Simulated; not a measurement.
# BF (singlet): wB97M-V, HSE06 over a scan of the distance B1–F2, cc-pVDZ

How well do these functionals follow the top wave-function level for BF (singlet) over a scan of the distance B1–F2?

Program: an electronic-structure code, Gaussian basis. Level of theory: cc-pVDZ, all electrons in the functionals. These are calculated values, not measurements.

To be run: wB97M-V, HSE06, at 1.019 Å; 1.117 Å; 1.263 Å; 1.411 Å; 1.532 Å; 1.707 Å; 2.018 Å; 2.335 Å; 2.801 Å; 3.379 Å; 4.284 Å.

32 further runs of the same task are left out: 14 for a known fault of the program, 14 that didn't finish, 4 set aside as unsound or not needed.

## Step 1: What is computed

The geometry derives from a PBE0/def2-TZVP stationary point (not a proven minimum). One bond is set to the value named and the two fragments are kept rigid.

2 atoms, charge 0, spin multiplicity 1.

Atoms are counted from 1 here; the program's logs count them from 0.

Bond lengths: B1–F2 1.263 Å.

No dispersion term is added; wB97M-V holds VV10 nonlocal correlation. HSE06 is the plane-wave form.

The geometry shown and the zero of energy belong to the point 1.263 Å. The yardstick, RCCSDTQ, and other wave-function levels (R restricted, U unrestricted, valence and pair active spaces) come from earlier runs.

## Step 2: wB97M-V, 1.019 Å

Contents of in.yaml:

```yaml
crystal:
  periodic: [false, false, false]
  atoms:
    - {symbol: B, position_ang: [0.000000, 0.000000, 0.000000]}
    - {symbol: F, position_ang: [0.000000, 0.000000, 1.019000]}
basis:
  gaussian: {orbitals: cc-pVDZ}
hamiltonian: {xc: {name: wB97M-V}}
output: {forces: true, orbitals: {seedname: orbitals}}
```

Launch:

```sh
dft run in.yaml --threads 1 --pin off --events-out ev --progress --plain --max-ram 2393MiB
```

The log of the run, shortened:

```text
Functional definition: wB97M-V
  name "wB97M-V"
  cite "Mardirossian & Head-Gordon, J. Chem. Phys. 144, 214110 (2016) doi:10.1063/1.4952647"
  cite "Becke, J. Chem. Phys. 107, 8554 (1997) doi:10.1063/1.475007"
  cite "Vydrov & Van Voorhis, J. Chem. Phys. 133, 244103 (2010) doi:10.1063/1.3521275"
  # Of w^i u^j: cxij and so on, Table III.
[...]
  gx(w, u) = 1 - cx + cx01*u + cx10*w
  gss(w, u) = css00 + css04*u^4 + css10*w + css20*w^2 + css43*w^4*u^3
  gos(w, u) = cos00 + cos10*w + (cos20 + cos21*u)*w^2 + (cos60 + cos61*u)*w^6
[...]
      + integral(e_c_pw_mod_opposite_spin*gos(b97_w_opposite, b97_u_opposite)) + vv10(b, c)
261 factors; integrals over basis functions are off by at most 5.6e-4 eV
68 factors; integrals over basis functions are off by at most 1.2e-5 eV
[...]
mean field -3388.39597236 eV, -124.5212552469 hartree, gradient 6.3e-5 eV, S^2 0.000000; 0 other end points of the search recorded, 0 dependent functions left out
[...]
reference -3388.39599552 eV, -124.5212560981 hartree; 7, 7 occupied and 21, 21 virtual orbitals, 261 factors
Total energy: -3388.39599552 eV, -124.5212560981 hartree
Atom 0 at     0.000000     0.000000     0.000000 Å, force    -0.000000    -0.000000   -32.343843 eV/Å
Atom 1 at     0.000000     0.000000     1.019000 Å, force    -0.000000    -0.000000    32.343843 eV/Å
Dipole moment:    -0.000000     0.000000     0.434115 e Å
```

It took 0.67 s on 1 thread of Intel Xeon Platinum 8488C, shared host.

## Step 3: wB97M-V, 1.117 Å

Contents of in.yaml:

```yaml
crystal:
  periodic: [false, false, false]
  atoms:
    - {symbol: B, position_ang: [0.000000, 0.000000, 0.000000]}
    - {symbol: F, position_ang: [0.000000, 0.000000, 1.117000]}
basis:
  gaussian: {orbitals: cc-pVDZ}
hamiltonian: {xc: {name: wB97M-V}}
output: {orbitals: {seedname: orbitals}}
```

Same command.

The log of the run, shortened:

```text
Functional definition: wB97M-V
  name "wB97M-V"
  cite "Mardirossian & Head-Gordon, J. Chem. Phys. 144, 214110 (2016) doi:10.1063/1.4952647"
  cite "Becke, J. Chem. Phys. 107, 8554 (1997) doi:10.1063/1.475007"
  cite "Vydrov & Van Voorhis, J. Chem. Phys. 133, 244103 (2010) doi:10.1063/1.3521275"
  # Of w^i u^j: cxij and so on, Table III.
[...]
  gx(w, u) = 1 - cx + cx01*u + cx10*w
  gss(w, u) = css00 + css04*u^4 + css10*w + css20*w^2 + css43*w^4*u^3
  gos(w, u) = cos00 + cos10*w + (cos20 + cos21*u)*w^2 + (cos60 + cos61*u)*w^6
[...]
      + integral(e_c_pw_mod_opposite_spin*gos(b97_w_opposite, b97_u_opposite)) + vv10(b, c)
290 factors; their error is unknown
68 factors; integrals over basis functions are off by at most 1.2e-5 eV
[...]
mean field -3390.57257605 eV, -124.6012439573 hartree, gradient 2.4e-5 eV, S^2 0.000000; 0 other end points of the search recorded, 0 dependent functions left out
reference -3390.57259940 eV, -124.6012448154 hartree; 7, 7 occupied and 21, 21 virtual orbitals, 290 factors
Total energy: -3390.57259940 eV, -124.6012448154 hartree
```

Run time: 0.51 s. Hardware: 1 thread of Intel Xeon Platinum 8488C, shared host.

## Step 4: wB97M-V, 1.263 Å

Contents of in.yaml:

```yaml
crystal:
  periodic: [false, false, false]
  atoms:
    - {symbol: B, position_ang: [0.000000, 0.000000, 0.000000]}
    - {symbol: F, position_ang: [0.000000, 0.000000, 1.263100]}
basis:
  gaussian: {orbitals: cc-pVDZ}
hamiltonian: {xc: {name: wB97M-V}}
output: {forces: true, orbitals: {seedname: orbitals}}
```

Same command.

The log of the run, shortened:

```text
Functional definition: wB97M-V
  name "wB97M-V"
  cite "Mardirossian & Head-Gordon, J. Chem. Phys. 144, 214110 (2016) doi:10.1063/1.4952647"
  cite "Becke, J. Chem. Phys. 107, 8554 (1997) doi:10.1063/1.475007"
  cite "Vydrov & Van Voorhis, J. Chem. Phys. 133, 244103 (2010) doi:10.1063/1.3521275"
  # Of w^i u^j: cxij and so on, Table III.
[...]
  gx(w, u) = 1 - cx + cx01*u + cx10*w
  gss(w, u) = css00 + css04*u^4 + css10*w + css20*w^2 + css43*w^4*u^3
  gos(w, u) = cos00 + cos10*w + (cos20 + cos21*u)*w^2 + (cos60 + cos61*u)*w^6
[...]
      + integral(e_c_pw_mod_opposite_spin*gos(b97_w_opposite, b97_u_opposite)) + vv10(b, c)
262 factors; integrals over basis functions are off by at most 4.7e-4 eV
68 factors; integrals over basis functions are off by at most 1.2e-5 eV
[...]
mean field -3391.52425092 eV, -124.6362173636 hartree, gradient 4.0e-5 eV, S^2 0.000000; 0 other end points of the search recorded, 0 dependent functions left out
[...]
reference -3391.52427462 eV, -124.6362182344 hartree; 7, 7 occupied and 21, 21 virtual orbitals, 262 factors
Total energy: -3391.52427462 eV, -124.6362182344 hartree
Atom 0 at     0.000000     0.000000     0.000000 Å, force     0.000000    -0.000000    -1.067188 eV/Å
Atom 1 at     0.000000     0.000000     1.263100 Å, force    -0.000000    -0.000000     1.067188 eV/Å
Dipole moment:     0.000000    -0.000000     0.219961 e Å
```

Run time: 0.69 s. Hardware: 1 thread of Intel Xeon Platinum 8488C, shared host.

## Step 5: wB97M-V, 1.411 Å

in.yaml, as its differences from that of step 4:

```diff
@@ -4,3 +4,3 @@
     - {symbol: B, position_ang: [0.000000, 0.000000, 0.000000]}
-    - {symbol: F, position_ang: [0.000000, 0.000000, 1.263100]}
+    - {symbol: F, position_ang: [0.000000, 0.000000, 1.411000]}
 basis:
```

The command is unchanged.

The log of the run, shortened:

```text
Functional definition: wB97M-V
  name "wB97M-V"
  cite "Mardirossian & Head-Gordon, J. Chem. Phys. 144, 214110 (2016) doi:10.1063/1.4952647"
  cite "Becke, J. Chem. Phys. 107, 8554 (1997) doi:10.1063/1.475007"
  cite "Vydrov & Van Voorhis, J. Chem. Phys. 133, 244103 (2010) doi:10.1063/1.3521275"
  # Of w^i u^j: cxij and so on, Table III.
[...]
  gx(w, u) = 1 - cx + cx01*u + cx10*w
  gss(w, u) = css00 + css04*u^4 + css10*w + css20*w^2 + css43*w^4*u^3
  gos(w, u) = cos00 + cos10*w + (cos20 + cos21*u)*w^2 + (cos60 + cos61*u)*w^6
[...]
      + integral(e_c_pw_mod_opposite_spin*gos(b97_w_opposite, b97_u_opposite)) + vv10(b, c)
262 factors; integrals over basis functions are off by at most 6.5e-4 eV
68 factors; integrals over basis functions are off by at most 1.2e-5 eV
[...]
mean field -3391.25251885 eV, -124.6262313942 hartree, gradient 2.7e-5 eV, S^2 0.000000; 0 other end points of the search recorded, 0 dependent functions left out
[...]
reference -3391.25254302 eV, -124.6262322826 hartree; 7, 7 occupied and 21, 21 virtual orbitals, 262 factors
Total energy: -3391.25254302 eV, -124.6262322826 hartree
Atom 0 at     0.000000     0.000000     0.000000 Å, force    -0.000000     0.000000     3.933615 eV/Å
Atom 1 at     0.000000     0.000000     1.411000 Å, force     0.000000    -0.000000    -3.933615 eV/Å
Dipole moment:    -0.000000     0.000000     0.061313 e Å
```

It took 0.63 s on 1 thread of Intel Xeon Platinum 8488C, shared host.

From 1.263 Å: +26.2 kJ/mol.

## Step 6: wB97M-V, 1.532 Å

Contents of in.yaml:

```yaml
crystal:
  periodic: [false, false, false]
  atoms:
    - {symbol: B, position_ang: [0.000000, 0.000000, 0.000000]}
    - {symbol: F, position_ang: [0.000000, 0.000000, 1.532000]}
basis:
  gaussian: {orbitals: cc-pVDZ}
magnetization: {spin_polarized: true, initial_magnetization: 0}
hamiltonian: {xc: {name: wB97M-V}}
output: {forces: true, orbitals: {seedname: orbitals}}
```

Same command.

The log of the run, shortened:

```text
Functional definition: wB97M-V
  name "wB97M-V"
  cite "Mardirossian & Head-Gordon, J. Chem. Phys. 144, 214110 (2016) doi:10.1063/1.4952647"
  cite "Becke, J. Chem. Phys. 107, 8554 (1997) doi:10.1063/1.475007"
  cite "Vydrov & Van Voorhis, J. Chem. Phys. 133, 244103 (2010) doi:10.1063/1.3521275"
  # Of w^i u^j: cxij and so on, Table III.
[...]
  gx(w, u) = 1 - cx + cx01*u + cx10*w
  gss(w, u) = css00 + css04*u^4 + css10*w + css20*w^2 + css43*w^4*u^3
  gos(w, u) = cos00 + cos10*w + (cos20 + cos21*u)*w^2 + (cos60 + cos61*u)*w^6
[...]
      + integral(e_c_pw_mod_opposite_spin*gos(b97_w_opposite, b97_u_opposite)) + vv10(b, c)
262 factors; integrals over basis functions are off by at most 7.8e-4 eV
68 factors; integrals over basis functions are off by at most 1.3e-5 eV
[...]
mean field -3390.66671585 eV, -124.6047035310 hartree, gradient 2.3e-5 eV, S^2 0.000000; 0 other end points of the search recorded, 0 dependent functions left out
[...]
reference -3390.66674045 eV, -124.6047044350 hartree; 7, 7 occupied and 21, 21 virtual orbitals, 262 factors
Total energy: -3390.66674045 eV, -124.6047044350 hartree
Atom 0 at     0.000000     0.000000     0.000000 Å, force    -0.000000     0.000000     5.510059 eV/Å
Atom 1 at     0.000000     0.000000     1.532000 Å, force     0.000000     0.000000    -5.510059 eV/Å
Dipole moment:    -0.000000    -0.000000    -0.079057 e Å
```

Run time: 0.93 s. Hardware: 1 thread of Intel Xeon Platinum 8488C, shared host.

From the report: ⟨S²⟩ of the determinant 0.000 (pure singlet: 0.00).

From 1.263 Å: +82.7 kJ/mol.

## Step 7: wB97M-V, 1.707 Å

in.yaml, as its differences from that of step 6:

```diff
@@ -4,3 +4,3 @@
     - {symbol: B, position_ang: [0.000000, 0.000000, 0.000000]}
-    - {symbol: F, position_ang: [0.000000, 0.000000, 1.532000]}
+    - {symbol: F, position_ang: [0.000000, 0.000000, 1.707000]}
 basis:
```

Launched as before.

The log of the run, shortened:

```text
Functional definition: wB97M-V
  name "wB97M-V"
  cite "Mardirossian & Head-Gordon, J. Chem. Phys. 144, 214110 (2016) doi:10.1063/1.4952647"
  cite "Becke, J. Chem. Phys. 107, 8554 (1997) doi:10.1063/1.475007"
  cite "Vydrov & Van Voorhis, J. Chem. Phys. 133, 244103 (2010) doi:10.1063/1.3521275"
  # Of w^i u^j: cxij and so on, Table III.
[...]
  gx(w, u) = 1 - cx + cx01*u + cx10*w
  gss(w, u) = css00 + css04*u^4 + css10*w + css20*w^2 + css43*w^4*u^3
  gos(w, u) = cos00 + cos10*w + (cos20 + cos21*u)*w^2 + (cos60 + cos61*u)*w^6
[...]
      + integral(e_c_pw_mod_opposite_spin*gos(b97_w_opposite, b97_u_opposite)) + vv10(b, c)
262 factors; integrals over basis functions are off by at most 8.5e-4 eV
68 factors; integrals over basis functions are off by at most 1.3e-5 eV
[...]
mean field -3389.63290657 eV, -124.5667117407 hartree, gradient 7.6e-5 eV, S^2 0.000000; 0 other end points of the search recorded, 0 dependent functions left out
[...]
reference -3389.63293180 eV, -124.5667126678 hartree; 7, 7 occupied and 21, 21 virtual orbitals, 262 factors
Total energy: -3389.63293180 eV, -124.5667126678 hartree
Atom 0 at     0.000000     0.000000     0.000000 Å, force    -0.000000    -0.000000     6.085100 eV/Å
Atom 1 at     0.000000     0.000000     1.707000 Å, force    -0.000000     0.000000    -6.085100 eV/Å
Dipole moment:    -0.000000    -0.000000    -0.286840 e Å
```

It took 0.93 s on 1 thread of Intel Xeon Platinum 8488C, shared host.

From the report: ⟨S²⟩ of the determinant 0.000 (pure singlet: 0.00).

From 1.263 Å: +182.5 kJ/mol.

## Step 8: wB97M-V, 2.018 Å

in.yaml, as its differences from that of step 7:

```diff
@@ -4,3 +4,3 @@
     - {symbol: B, position_ang: [0.000000, 0.000000, 0.000000]}
-    - {symbol: F, position_ang: [0.000000, 0.000000, 1.707000]}
+    - {symbol: F, position_ang: [0.000000, 0.000000, 2.018000]}
 basis:
```

The command is unchanged.

The log of the run, shortened:

```text
Functional definition: wB97M-V
  name "wB97M-V"
  cite "Mardirossian & Head-Gordon, J. Chem. Phys. 144, 214110 (2016) doi:10.1063/1.4952647"
  cite "Becke, J. Chem. Phys. 107, 8554 (1997) doi:10.1063/1.475007"
  cite "Vydrov & Van Voorhis, J. Chem. Phys. 133, 244103 (2010) doi:10.1063/1.3521275"
  # Of w^i u^j: cxij and so on, Table III.
[...]
  gx(w, u) = 1 - cx + cx01*u + cx10*w
  gss(w, u) = css00 + css04*u^4 + css10*w + css20*w^2 + css43*w^4*u^3
  gos(w, u) = cos00 + cos10*w + (cos20 + cos21*u)*w^2 + (cos60 + cos61*u)*w^6
[...]
      + integral(e_c_pw_mod_opposite_spin*gos(b97_w_opposite, b97_u_opposite)) + vv10(b, c)
262 factors; integrals over basis functions are off by at most 1.3e-3 eV
68 factors; integrals over basis functions are off by at most 1.4e-5 eV
[...]
mean field -3387.81791509 eV, -124.5000120342 hartree, gradient 4.4e-5 eV, S^2 0.000000; 0 other end points of the search recorded, 0 dependent functions left out
[...]
reference -3387.81794095 eV, -124.5000129845 hartree; 7, 7 occupied and 21, 21 virtual orbitals, 262 factors
Total energy: -3387.81794095 eV, -124.5000129845 hartree
Atom 0 at     0.000000     0.000000     0.000000 Å, force     0.000000    -0.000000     5.422711 eV/Å
Atom 1 at     0.000000     0.000000     2.018000 Å, force    -0.000000     0.000000    -5.422711 eV/Å
Dipole moment:     0.000000    -0.000000    -0.637633 e Å
```

Run time: 0.99 s. Hardware: 1 thread of Intel Xeon Platinum 8488C, shared host.

From the report: ⟨S²⟩ of the determinant 0.000 (pure singlet: 0.00).

From 1.263 Å: +357.6 kJ/mol.

## Step 9: wB97M-V, 2.335 Å

in.yaml, as its differences from that of step 8:

```diff
@@ -4,3 +4,3 @@
     - {symbol: B, position_ang: [0.000000, 0.000000, 0.000000]}
-    - {symbol: F, position_ang: [0.000000, 0.000000, 2.018000]}
+    - {symbol: F, position_ang: [0.000000, 0.000000, 2.335000]}
 basis:
```

The command is unchanged.

The log of the run, shortened:

```text
Functional definition: wB97M-V
  name "wB97M-V"
  cite "Mardirossian & Head-Gordon, J. Chem. Phys. 144, 214110 (2016) doi:10.1063/1.4952647"
  cite "Becke, J. Chem. Phys. 107, 8554 (1997) doi:10.1063/1.475007"
  cite "Vydrov & Van Voorhis, J. Chem. Phys. 133, 244103 (2010) doi:10.1063/1.3521275"
  # Of w^i u^j: cxij and so on, Table III.
[...]
  gx(w, u) = 1 - cx + cx01*u + cx10*w
  gss(w, u) = css00 + css04*u^4 + css10*w + css20*w^2 + css43*w^4*u^3
  gos(w, u) = cos00 + cos10*w + (cos20 + cos21*u)*w^2 + (cos60 + cos61*u)*w^6
[...]
      + integral(e_c_pw_mod_opposite_spin*gos(b97_w_opposite, b97_u_opposite)) + vv10(b, c)
262 factors; integrals over basis functions are off by at most 1.3e-3 eV
68 factors; integrals over basis functions are off by at most 2.2e-5 eV
[...]
mean field -3386.27389563 eV, -124.4432703656 hartree, gradient 5.9e-6 eV, S^2 0.000000; 1 other end points of the search recorded, 0 dependent functions left out
[...]
reference -3386.27392137 eV, -124.4432713115 hartree; 7, 7 occupied and 21, 21 virtual orbitals, 262 factors
Total energy: -3386.27392137 eV, -124.4432713115 hartree
Atom 0 at     0.000000     0.000000     0.000000 Å, force    -0.000000    -0.000000     4.307535 eV/Å
Atom 1 at     0.000000     0.000000     2.335000 Å, force    -0.000000    -0.000000    -4.307535 eV/Å
Dipole moment:    -0.000000    -0.000000    -0.948496 e Å
```

Wall time 1.1 s (1 thread of Intel Xeon Platinum 8488C, shared host).

From the report: ⟨S²⟩ of the determinant 0.000 (pure singlet: 0.00).

From 1.263 Å: +506.6 kJ/mol.

## Step 10: wB97M-V, 2.801 Å

Contents of in.yaml:

```yaml
crystal:
  periodic: [false, false, false]
  atoms:
    - {symbol: B, position_ang: [0.000000, 0.000000, 0.000000]}
    - {symbol: F, position_ang: [0.000000, 0.000000, 2.801000]}
basis:
  gaussian: {orbitals: cc-pVDZ}
magnetization: {spin_polarized: true, initial_magnetization: 0}
hamiltonian: {xc: {name: wB97M-V}}
output: {orbitals: {seedname: orbitals}}
```

Launched as before.

The log of the run, shortened:

```text
Functional definition: wB97M-V
  name "wB97M-V"
  cite "Mardirossian & Head-Gordon, J. Chem. Phys. 144, 214110 (2016) doi:10.1063/1.4952647"
  cite "Becke, J. Chem. Phys. 107, 8554 (1997) doi:10.1063/1.475007"
  cite "Vydrov & Van Voorhis, J. Chem. Phys. 133, 244103 (2010) doi:10.1063/1.3521275"
  # Of w^i u^j: cxij and so on, Table III.
[...]
  gx(w, u) = 1 - cx + cx01*u + cx10*w
  gss(w, u) = css00 + css04*u^4 + css10*w + css20*w^2 + css43*w^4*u^3
  gos(w, u) = cos00 + cos10*w + (cos20 + cos21*u)*w^2 + (cos60 + cos61*u)*w^6
[...]
      + integral(e_c_pw_mod_opposite_spin*gos(b97_w_opposite, b97_u_opposite)) + vv10(b, c)
262 factors; integrals over basis functions are off by at most 1.3e-3 eV
68 factors; integrals over basis functions are off by at most 3.7e-5 eV
[...]
mean field -3384.80071716 eV, -124.3891320551 hartree, gradient 1.4e-5 eV, S^2 0.452203; 4 other end points of the search recorded, 0 dependent functions left out
reference -3384.80074190 eV, -124.3891329645 hartree; 7, 7 occupied and 21, 21 virtual orbitals, 262 factors
Total energy: -3384.80074190 eV, -124.3891329645 hartree
```

Run time: 2.1 s. Hardware: 1 thread of Intel Xeon Platinum 8488C, shared host.

From the report: ⟨S²⟩ of the determinant 0.452 (pure singlet: 0.00).

From 1.263 Å: +648.7 kJ/mol.

## Step 11: wB97M-V, 3.379 Å

in.yaml, as its differences from that of step 10:

```diff
@@ -4,3 +4,3 @@
     - {symbol: B, position_ang: [0.000000, 0.000000, 0.000000]}
-    - {symbol: F, position_ang: [0.000000, 0.000000, 2.801000]}
+    - {symbol: F, position_ang: [0.000000, 0.000000, 3.379000]}
 basis:
```

Same command.

The log of the run, shortened:

```text
Functional definition: wB97M-V
  name "wB97M-V"
  cite "Mardirossian & Head-Gordon, J. Chem. Phys. 144, 214110 (2016) doi:10.1063/1.4952647"
  cite "Becke, J. Chem. Phys. 107, 8554 (1997) doi:10.1063/1.475007"
  cite "Vydrov & Van Voorhis, J. Chem. Phys. 133, 244103 (2010) doi:10.1063/1.3521275"
  # Of w^i u^j: cxij and so on, Table III.
[...]
  gx(w, u) = 1 - cx + cx01*u + cx10*w
  gss(w, u) = css00 + css04*u^4 + css10*w + css20*w^2 + css43*w^4*u^3
  gos(w, u) = cos00 + cos10*w + (cos20 + cos21*u)*w^2 + (cos60 + cos61*u)*w^6
[...]
      + integral(e_c_pw_mod_opposite_spin*gos(b97_w_opposite, b97_u_opposite)) + vv10(b, c)
263 factors; integrals over basis functions are off by at most 1.5e-4 eV
68 factors; integrals over basis functions are off by at most 5.3e-5 eV
[...]
mean field -3384.09519007 eV, -124.3632044131 hartree, gradient 3.5e-6 eV, S^2 0.757895; 6 other end points of the search recorded, 0 dependent functions left out
reference -3384.09521508 eV, -124.3632053320 hartree; 7, 7 occupied and 21, 21 virtual orbitals, 263 factors
Total energy: -3384.09521508 eV, -124.3632053320 hartree
```

It took 3.9 s on 1 thread of Intel Xeon Platinum 8488C, shared host.

From the report: ⟨S²⟩ of the determinant 0.758 (pure singlet: 0.00). The determinant is far from a pure spin state, so its energy mixes those of several spin states (harmless only where they are near-degenerate, as at dissociation).

From 1.263 Å: +716.8 kJ/mol.

## Step 12: wB97M-V, 4.284 Å

in.yaml, as its differences from that of step 11:

```diff
@@ -4,3 +4,3 @@
     - {symbol: B, position_ang: [0.000000, 0.000000, 0.000000]}
-    - {symbol: F, position_ang: [0.000000, 0.000000, 3.379000]}
+    - {symbol: F, position_ang: [0.000000, 0.000000, 4.284000]}
 basis:
```

The command is unchanged.

The log of the run, shortened:

```text
Functional definition: wB97M-V
  name "wB97M-V"
  cite "Mardirossian & Head-Gordon, J. Chem. Phys. 144, 214110 (2016) doi:10.1063/1.4952647"
  cite "Becke, J. Chem. Phys. 107, 8554 (1997) doi:10.1063/1.475007"
  cite "Vydrov & Van Voorhis, J. Chem. Phys. 133, 244103 (2010) doi:10.1063/1.3521275"
  # Of w^i u^j: cxij and so on, Table III.
[...]
  gx(w, u) = 1 - cx + cx01*u + cx10*w
  gss(w, u) = css00 + css04*u^4 + css10*w + css20*w^2 + css43*w^4*u^3
  gos(w, u) = cos00 + cos10*w + (cos20 + cos21*u)*w^2 + (cos60 + cos61*u)*w^6
[...]
      + integral(e_c_pw_mod_opposite_spin*gos(b97_w_opposite, b97_u_opposite)) + vv10(b, c)
260 factors; integrals over basis functions are off by at most 4.7e-4 eV
68 factors; integrals over basis functions are off by at most 6.8e-5 eV
[...]
mean field -3383.75123875 eV, -124.3505644352 hartree, gradient 3.2e-6 eV, S^2 0.953445; 7 other end points of the search recorded, 0 dependent functions left out
reference -3383.75126506 eV, -124.3505654021 hartree; 7, 7 occupied and 21, 21 virtual orbitals, 260 factors
Total energy: -3383.75126506 eV, -124.3505654021 hartree
```

Run time: 4.8 s. Hardware: 1 thread of Intel Xeon Platinum 8488C, shared host.

From the report: ⟨S²⟩ of the determinant 0.953 (pure singlet: 0.00). The determinant is far from a pure spin state, so its energy mixes those of several spin states (harmless only where they are near-degenerate, as at dissociation).

From 1.263 Å: +750.0 kJ/mol.

## Step 13: HSE06, 1.019 Å

Contents of in.yaml:

```yaml
crystal:
  periodic: [false, false, false]
  atoms:
    - {symbol: B, position_ang: [0.000000, 0.000000, 0.000000]}
    - {symbol: F, position_ang: [0.000000, 0.000000, 1.019000]}
basis:
  gaussian: {orbitals: cc-pVDZ}
hamiltonian: {xc: {name: HSE06}}
```

The command is unchanged.

The log of the run, shortened:

```text
Functional definition: HSE06
  name "HSE06"
  cite "Heyd, Scuseria & Ernzerhof, J. Chem. Phys. 118, 8207 (2003) doi:10.1063/1.1564060"
  cite "Krukau, Vydrov, Izmaylov & Scuseria, J. Chem. Phys. 125, 224106 (2006) doi:10.1063/1.2404663"
  cite "Heyd & Scuseria, J. Chem. Phys. 120, 7274 (2004) doi:10.1063/1.1668634"
  cite "Ernzerhof & Perdew, J. Chem. Phys. 109, 3313 (1998) doi:10.1063/1.476928"
  cite "Perdew, Burke & Ernzerhof, Phys. Rev. Lett. 77, 3865 (1996) doi:10.1103/PhysRevLett.77.3865"
  parent pbe
[...]
  # The whole range is PBE's own exchange, as in plane waves. The composition of these papers is wPBEh.
[...]
290 factors; their error is unknown
25 factors; integrals over basis functions are off by at most 7.8e-6 eV
[...]
mean field -3385.33258757 eV, -124.4086779322 hartree, gradient 8.7e-6 eV, S^2 0.000000; 0 other end points of the search recorded, 0 dependent functions left out
reference -3385.33260686 eV, -124.4086786414 hartree; 7, 7 occupied and 21, 21 virtual orbitals, 290 factors
Total energy: -3385.33260686 eV, -124.4086786414 hartree
```

It took 0.24 s on 1 thread of Intel Xeon Platinum 8488C, shared host.

[end of part 1 of 2]
